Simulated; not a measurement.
# SiH2O (triplet): from Hartree-Fock to the top rungs at distance O1–H3 along a hydrogen transfer = 1.624 Å, cc-pVDZ, part 2 of 2

Gaussian basis; cc-pVDZ, core rule «outside noble gas», up to 6 orbitals frozen. Earlier steps stand in the parts before.

## 11. CASSCF and MRCISD+Q, 12 electrons in 10 orbitals

File in.yaml:

```yaml
crystal:
  periodic: [false, false, false]
  atoms:
    - {symbol: O, position_ang: [-1.109673, -0.231644, 0.000000]}
    - {symbol: H, position_ang: [-1.358982, 0.694932, 0.000000]}
    - {symbol: H, position_ang: [0.514327, -0.231644, 0.000000]}
    - {symbol: Si, position_ang: [1.954327, -0.231644, 0.000000]}
basis:
  gaussian: {orbitals: cc-pVDZ}
magnetization: {spin_polarized: false, initial_magnetization: 2}
correlation: {method: fic_mrcisd_q, electrons: outside_noble_gas, active_space: {window: {electrons: 12, orbitals: 10}, shells: [{species: H, l: s, shell: 1}, {species: O, l: s, shell: 2}, {species: O, l: p, shell: 2}, {species: Si, l: s, shell: 3}, {species: Si, l: p, shell: 3}]}}
```

Run with:

```
$ dft run in.yaml --threads 1 --pin off --events-out ev --progress --plain --max-ram 2393MiB
```

Log, shortened:

```text
Functional definition: HF
  name "HF"
  cite "Fock, Z. Phys. 61, 126 (1930) doi:10.1007/BF01340294"
  parent pbe
[...]
733 factors; integrals over basis functions are off by at most 1.8e-7 eV
[...]
mean field -9926.53375714 eV, -364.7933871287 hartree, gradient 9.3e-6 eV, S^2 2.000000; 15 other end points of the search recorded, 0 dependent functions left out
reference -9926.53375714 eV, -364.7933871287 hartree; 13, 11 occupied and 29, 31 virtual orbitals, 733 factors
state -9928.22864366 eV, -364.8556730594 hartree
contracted CI cycle   1: correlation 0.00000000 eV, 0.0000000000 hartree, residual 2.39e1 eV
contracted CI cycle   2: correlation -5.24827269 eV, -0.1928704639 hartree, residual 4.31e0 eV
contracted CI cycle   3: correlation -5.45114789 eV, -0.2003259901 hartree, residual 1.02e0 eV
contracted CI cycle   4: correlation -5.46414827 eV, -0.2008037453 hartree, residual 2.74e-1 eV
contracted CI cycle   5: correlation -5.46498012 eV, -0.2008343153 hartree, residual 6.38e-2 eV
contracted CI cycle   6: correlation -5.46502800 eV, -0.2008360747 hartree, residual 1.51e-2 eV
contracted CI cycle   7: correlation -5.46503061 eV, -0.2008361705 hartree, residual 3.57e-3 eV
contracted CI cycle   8: correlation -5.46503075 eV, -0.2008361758 hartree, residual 8.91e-4 eV
state -9928.22864366 eV, -364.8556730594 hartree; corrected -9934.09055457 eV, -365.0710943120 hartree
Total energy: -9934.09055457 eV, -365.0710943120 hartree
Checks for a lower state left out: starts, orbital_swaps
```

Run time: 9.5 s. Hardware: 1 thread of Arm Neoverse V1, shared host; peak memory 0.55 GiB.

From the report: 22,148 determinants; active occupations 2.00, 2.00, 1.98, 1.98, 1.93, 1.00, 1.00, 0.07, 0.03, 0.02.

## 12. CASSCF and NEVPT2, 12 electrons in 10 orbitals

File in.yaml:

```yaml
crystal:
  periodic: [false, false, false]
  atoms:
    - {symbol: O, position_ang: [-1.109673, -0.231644, 0.000000]}
    - {symbol: H, position_ang: [-1.358982, 0.694932, 0.000000]}
    - {symbol: H, position_ang: [0.514327, -0.231644, 0.000000]}
    - {symbol: Si, position_ang: [1.954327, -0.231644, 0.000000]}
basis:
  gaussian: {orbitals: cc-pVDZ}
magnetization: {spin_polarized: false, initial_magnetization: 2}
correlation: {method: sc_nevpt2, electrons: outside_noble_gas, active_space: {window: {electrons: 12, orbitals: 10}, shells: [{species: H, l: s, shell: 1}, {species: O, l: s, shell: 2}, {species: O, l: p, shell: 2}, {species: Si, l: s, shell: 3}, {species: Si, l: p, shell: 3}]}}
```

Same command.

Log, shortened:

```text
Functional definition: HF
  name "HF"
  cite "Fock, Z. Phys. 61, 126 (1930) doi:10.1007/BF01340294"
  parent pbe
[...]
733 factors; integrals over basis functions are off by at most 1.8e-7 eV
[...]
mean field -9926.53375714 eV, -364.7933871287 hartree, gradient 9.3e-6 eV, S^2 2.000000; 15 other end points of the search recorded, 0 dependent functions left out
reference -9926.53375714 eV, -364.7933871287 hartree; 13, 11 occupied and 29, 31 virtual orbitals, 733 factors
state -9928.22864366 eV, -364.8556730594 hartree
state -9928.22864366 eV, -364.8556730594 hartree; corrected -9932.97885082 eV, -365.0302399529 hartree
Total energy: -9932.97885082 eV, -365.0302399529 hartree
Checks for a lower state left out: starts, orbital_swaps
```

It took 6.5 s on 1 thread of Arm Neoverse V1, shared host.

From the report: 22,148 determinants; active occupations 2.00, 2.00, 1.98, 1.98, 1.93, 1.00, 1.00, 0.07, 0.03, 0.02.

## 13. Natural occupations

Natural occupations of the CASSCF valence state about the gap (report; correlated orbitals 3 to 10): 1.981, 1.976, 1.929, 1.001, 1.000, 0.066, 0.027, 0.024. The count of effectively unpaired electrons, Σ n²(2 − n)², is 2.04; a single determinant of this spin has 2.

## 14. All levels against the top one

The yardstick is UCCSDT(Q), where the cluster series has nearly closed. Rows without a time come out of other runs: HF, MP2 and CCSD of CCSD(T), CCSDT of CCSDT(Q), CASSCF and MRCISD of the multireference runs.

Differences are taken before rounding.

```tsv
method	energy from the lowest RHF (kcal/mol)	from UCCSDT(Q) (kcal/mol)	time
RHF	0.00	+176.21	
UHF	-5.75	+170.46	1.8 s
RMP2	-147.15	+29.05	
UMP2	-147.13	+29.08	
CISD	-157.36	+18.85	3.1 s
RCCSD	-171.91	+4.30	
UCCSD	-172.02	+4.19	
RCCSD(T)	-175.15	+1.06	7.5 s
UCCSD(T)	-175.14	+1.07	17 s
BCCD(T)	-175.18	+1.03	8 s
RCCSDT	-175.89	+0.32	
UCCSDT	-175.90	+0.31	
RCCSDT(Q)	-176.20	+0.01	43 s
UCCSDT(Q)	-176.21	0	53 s
CASSCF pair	-14.21	+162.00	
MRCISD pair	-159.15	+17.06	
MRCISD+Q pair	-173.98	+2.23	5.5 s
CASSCF valence	-39.09	+137.12	
NEVPT2 valence	-148.63	+27.58	6.5 s
MRCISD valence	-165.11	+11.10	
MRCISD+Q valence	-174.27	+1.94	9.5 s
```

Among the levels timed on like hardware and quicker than the yardstick, those that no quicker one beats, quickest first: UHF (1.8 s, +170.46 kcal/mol); CISD (3.1 s, +18.85 kcal/mol); MRCISD+Q pair (5.5 s, +2.23 kcal/mol); RCCSD(T) (7.5 s, +1.06 kcal/mol); BCCD(T) (8 s, +1.03 kcal/mol); RCCSDT(Q) (43 s, +0.01 kcal/mol).

Not comparable, so not listed: CASSCF and NEVPT2, 4 electrons in 4 orbitals (they don't share determinant, frozen orbitals or solution with the rows shown, or repeat one).

## 15. What came out

This closing draws on all 2 parts.

| quantity | value |
| --- | --- |
| UCCSDT(Q) below the RHF energy | -7.6411 eV |
| RMP2 from UCCSDT(Q) | +29.05 kcal/mol |
| UMP2 from UCCSDT(Q) | +29.08 kcal/mol |
| RCCSD from UCCSDT(Q) | +4.30 kcal/mol |
| RCCSD(T) from UCCSDT(Q) | +1.06 kcal/mol |
| UCCSD(T) from UCCSDT(Q) | +1.07 kcal/mol |
| RCCSDT(Q) from UCCSDT(Q) | +0.01 kcal/mol |
| MRCISD+Q pair from UCCSDT(Q) | +2.23 kcal/mol |
| NEVPT2 valence from UCCSDT(Q) | +27.58 kcal/mol |
| MRCISD+Q valence from UCCSDT(Q) | +1.94 kcal/mol |
| levels within 1 kcal/mol (43 meV) | RCCSDT, UCCSDT, RCCSDT(Q) |
| T1 diagnostic | 0.036 |
| effectively unpaired electrons | 2.04 |

In words: RCCSD(T) misses by +1.06 kcal/mol, 0.6 % of the correlation energy. One determinant dominates. Of the multireference levels listed MRCISD+Q valence comes nearest in total energy (+1.94 kcal/mol), which doesn't show that its space is the better one. These misses are within one basis, not against nature; the frozen cores of restricted and unrestricted runs differ, which can shift their rows.

For cost: RCCSDT(Q) gets within 0.01 kcal/mol in 43 s, where UCCSDT(Q) took 53 s; the quickest level in the cost chart, UHF, takes 1.8 s and misses by 170.46 kcal/mol.
